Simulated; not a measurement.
# C₂H₄Cl+ (SMILES [CH2+]CCl): single points off equilibrium

A test off equilibrium: a structure displaced at random from a GFN2-xTB minimum is computed at several levels, and each is set against CCSD(T).

The runs use an electronic-structure code, Gaussian basis; single points in def2-TZVPP.

Cores are frozen in the correlated methods.

## 1. Where the work starts

SMILES `[CH2+]CCl`, 7 atoms, charge 1, spin multiplicity 1.

Atoms are counted from 1 here; the program's logs count them from 0.

Bond lengths: C1–C2 1.398 Å, C1–H4 1.083 Å, C1–H5 1.103 Å, C2–Cl3 1.774 Å, C2–H6 1.120 Å, C2–H7 1.127 Å. Angles: C2–C1–H4 120.8°, C2–C1–H5 123.6°, H4–C1–H5 115.6°, C1–C2–Cl3 120.1°, C1–C2–H6 110.9°, C1–C2–H7 108.9°, Cl3–C2–H6 108.7°, Cl3–C2–H7 108.7°, H6–C2–H7 97.1°.

Geometry (Å):

```xyz
7
charge 1, multiplicity 1
C    -0.76040   -0.04830   -0.42890
C     0.46100   -0.03780    0.25170
Cl    1.13800    1.49310    0.83800
H    -1.18660   -0.97670   -0.78900
H    -1.34830    0.86100   -0.64150
H     1.24930   -0.57770   -0.33270
H     0.40480   -0.76170    1.11340
```

## 2. CCSD(T)/def2-TZVPP

Input file run/in.yaml:

```yaml
crystal:
  periodic: [false, false, false]
  atoms:
    - {symbol: C, position_ang: [-0.760400, -0.048300, -0.428900]}
    - {symbol: C, position_ang: [0.461000, -0.037800, 0.251700]}
    - {symbol: Cl, position_ang: [1.138000, 1.493100, 0.838000]}
    - {symbol: H, position_ang: [-1.186600, -0.976700, -0.789000]}
    - {symbol: H, position_ang: [-1.348300, 0.861000, -0.641500]}
    - {symbol: H, position_ang: [1.249300, -0.577700, -0.332700]}
    - {symbol: H, position_ang: [0.404800, -0.761700, 1.113400]}
basis:
  gaussian: {orbitals: def2-TZVPP}
total_charge: 1
correlation: {method: ccsd_t}
output: {forces: true}
```

The command line of these runs was not kept.

What it wrote (excerpt; [...] marks lines left out):

```text
Functional definition: HF
  name "HF"
  cite "Fock, Z. Phys. 61, 126 (1930) doi:10.1007/BF01340294"
  parent pbe
[...]
934 factors; integrals over basis functions are off by at most 9.4e-4 eV
[...]
mean field -14619.26222460 eV, -537.2479774623 hartree, gradient 5.9e-6 eV, S^2 0.000000; 0 other end points of the search recorded, 0 dependent functions left out
7 core orbitals not correlated: weight in the atoms' cores, before any rotation towards them, 1.000 or more for the frozen orbitals, at most 0.000 for the correlated occupied ones
reference -14619.26222460 eV, -537.2479774623 hartree; 9, 9 occupied and 144, 144 virtual orbitals, 934 factors
second order -13.38643234 eV of doubles, -0.00000000 eV of singles
cycle   1  -14.09093273 eV  change   -7.0e-1 eV  update   8.8e-2
[...]
cycle  13  -14.54378297 eV  change   -7.3e-6 eV  update   2.7e-6
perturbative correction -0.61069801 eV, -0.0224427379 hartree
[...]
working
Total energy: -14634.41670559 eV, -537.8048943664 hartree
Atom 0 at    -0.760400    -0.048300    -0.428900 Å, force    -0.741389     0.460338    -0.453958 eV/Å
Atom 1 at     0.461000    -0.037800     0.251700 Å, force     1.353943     0.694421     0.980002 eV/Å
Atom 2 at     1.138000     1.493100     0.838000 Å, force    -0.400248    -0.513153    -0.296346 eV/Å
Atom 3 at    -1.186600    -0.976700    -0.789000 Å, force     0.066129    -0.316838     0.005517 eV/Å
Atom 4 at    -1.348300     0.861000    -0.641500 Å, force     0.336637    -0.261663     0.203798 eV/Å
Atom 5 at     1.249300    -0.577700    -0.332700 Å, force    -0.386905    -0.094433    -0.083807 eV/Å
Atom 6 at     0.404800    -0.761700     1.113400 Å, force    -0.228167     0.031328    -0.355205 eV/Å
Dipole moment:    -0.790309    -0.929345    -0.560079 e Å
```

Wall time 83 s (4 threads, shared host); peak memory 2.2 GiB.

## 3. PBE0-D4/def2-TZVPP

run/in.yaml: that of step 2 with these lines changed.

```diff
@@ -13,3 +13,3 @@
 total_charge: 1
-correlation: {method: ccsd_t}
-output: {forces: true}
+hamiltonian: {xc: pbe0, dispersion: d4}
+output: {forces: true, orbitals: {seedname: orbitals}}
```

The log in run was not kept; the run's report gives a total energy of -14645.870309 eV.

Run time: 2.2 s. Hardware: 4 threads, shared host; peak memory 0.28 GiB.

## 4. wB97M-V/def2-TZVPP

run/in.yaml: that of step 3 with these lines changed.

```diff
@@ -13,3 +13,3 @@
 total_charge: 1
-hamiltonian: {xc: pbe0, dispersion: d4}
-output: {forces: true, orbitals: {seedname: orbitals}}
+hamiltonian: {xc: {name: wB97M-V}}
+output: {forces: true}
```

The log in run was not kept; the run's report gives a total energy of -14650.747194 eV.

Wall time 6.5 s (4 threads, shared host); peak memory 0.36 GiB.

## 5. r2SCAN-D4/def2-TZVPP

run/in.yaml: that of step 4 with these lines changed.

```diff
@@ -13,3 +13,3 @@
 total_charge: 1
-hamiltonian: {xc: {name: wB97M-V}}
+hamiltonian: {xc: r2scan, dispersion: d4}
 output: {forces: true}
```

The log in run was not kept; the run's report gives a total energy of -14650.436605 eV.

Wall time 3.1 s (4 threads, shared host); peak memory 0.17 GiB.

## 6. PBE-D4/def2-TZVPP

run/in.yaml: that of step 5 with these lines changed.

```diff
@@ -13,3 +13,3 @@
 total_charge: 1
-hamiltonian: {xc: r2scan, dispersion: d4}
+hamiltonian: {xc: pbe, dispersion: d4}
 output: {forces: true}
```

What it wrote (excerpt; [...] marks lines left out):

```text
Functional definition: PBE
  name "PBE"
  cite "Perdew, Burke & Ernzerhof, Phys. Rev. Lett. 77, 3865 (1996) doi:10.1103/PhysRevLett.77.3865"
[... 1 set-up line as earlier in the session ...]
[...]
890 factors; their error is unknown
[...]
mean field -14644.63518512 eV, -538.1804165628 hartree, gradient 2.2e-5 eV, S^2 0.000000; 1 other end points of the search recorded, 0 dependent functions left out
[...]
reference -14644.63521828 eV, -538.1804177815 hartree; 16, 16 occupied and 144, 144 virtual orbitals, 890 factors
Total energy: -14644.71731316 eV, -538.1834347129 hartree
Atom 0 at    -0.760400    -0.048300    -0.428900 Å, force    -0.434930     0.364905    -0.284206 eV/Å
Atom 1 at     0.461000    -0.037800     0.251700 Å, force     0.589542     1.142682     0.610774 eV/Å
Atom 2 at     1.138000     1.493100     0.838000 Å, force    -0.184530    -0.634272    -0.189418 eV/Å
Atom 3 at    -1.186600    -0.976700    -0.789000 Å, force    -0.043234    -0.519696    -0.083953 eV/Å
Atom 4 at    -1.348300     0.861000    -0.641500 Å, force     0.192062    -0.091498     0.136403 eV/Å
Atom 5 at     1.249300    -0.577700    -0.332700 Å, force    -0.049846    -0.176718    -0.106797 eV/Å
Atom 6 at     0.404800    -0.761700     1.113400 Å, force    -0.069063    -0.085403    -0.082802 eV/Å
Dipole moment:    -0.644780    -0.858590    -0.468803 e Å
```

Run time: 2.1 s. Hardware: 4 threads, shared host; peak memory 0.15 GiB.

## 7. B97M-V/def2-TZVPP

run/in.yaml: that of step 6 with these lines changed.

```diff
@@ -13,3 +13,3 @@
 total_charge: 1
-hamiltonian: {xc: pbe, dispersion: d4}
+hamiltonian: {xc: {name: B97M-V}}
 output: {forces: true}
```

The log in run was not kept; the run's report gives a total energy of -14649.440472 eV.

Wall time 6 s (4 threads, shared host); peak memory 0.2 GiB.

## 8. CAM-B3LYP-D4/def2-TZVPP

run/in.yaml: that of step 7 with these lines changed.

```diff
@@ -13,3 +13,3 @@
 total_charge: 1
-hamiltonian: {xc: {name: B97M-V}}
+hamiltonian: {xc: {name: CAM-B3LYP}, dispersion: d4}
 output: {forces: true}
```

The log in run was not kept; the run's report gives a total energy of -14651.685949 eV.

It took 2.4 s on 4 threads, shared host; peak memory 0.32 GiB.

## 9. The levels compared

```csv
method,RMS force component (eV/Å),RMS error against CCSD(T) (eV/Å),angle to CCSD(T) forces (°)
CCSD(T),0.508,reference,reference
PBE0-D4,0.456,0.195,22.4
wB97M-V,0.445,0.118,12.0
r2SCAN-D4,0.401,0.192,20.3
PBE-D4,0.397,0.265,31.1
B97M-V,0.461,0.183,21.0
CAM-B3LYP-D4,0.419,0.158,16.2
```

Energy less the free neutral atoms in their ground states at the same level (atoms from separate runs):

Differences are taken before rounding.

```csv
method,rung,energy less atoms (kJ/mol),from CCSD(T) (kJ/mol)
PBE-D4,GGA,-1666.1,-146.1
r2SCAN-D4,meta-GGA,-1604.5,-84.5
B97M-V,meta-GGA,-1607.3,-87.2
PBE0-D4,hybrid,-1610.7,-90.7
CAM-B3LYP-D4,range-separated hybrid,-1586.0,-66.0
wB97M-V,range-separated hybrid,-1603.2,-83.2
Hartree-Fock,wavefunction,-1015.9,+504.2
MP2,wavefunction,-1544.3,-24.3
CCSD,wavefunction,-1486.9,+33.1
CCSD(T),wavefunction,-1520.0,0
```

Cost and force error (times from a shared host):

```csv
method,time,RMS force error (eV/Å)
CCSD(T),83 s,0
PBE0-D4,2.2 s,0.195
wB97M-V,6.5 s,0.118
r2SCAN-D4,3.1 s,0.192
PBE-D4,2.1 s,0.265
B97M-V,6 s,0.183
CAM-B3LYP-D4,2.4 s,0.158
```

## 10. What came out

| quantity | value |
| --- | --- |
| energy less free atoms, CCSD(T)/def2-TZVPP | -1520.0 kJ/mol |
| RMS force component | 0.397 to 0.508 eV/Å over the methods |
| RMS force error | PBE0-D4 0.195, wB97M-V 0.118, r2SCAN-D4 0.192, PBE-D4 0.265, B97M-V 0.183, CAM-B3LYP-D4 0.158 eV/Å |
| HOMO and LUMO, PBE0-D4 | -14.39 and -10.83 eV |
| T1 diagnostic | 0.022 |

In words: Against CCSD(T) the functionals' energies less atoms differ by -146.1 to -66.0 kJ/mol, PBE-D4 by -146.1 kJ/mol. A larger basis would deepen the CCSD(T) value, while the functionals are nearly converged already, so the order here is not reliable. The forces of wB97M-V come nearest to CCSD(T), those of PBE-D4 are farthest. Frozen-core CCSD(T) forces in triple zeta carry basis errors of their own, and this is one geometry, so small gaps rank nothing.
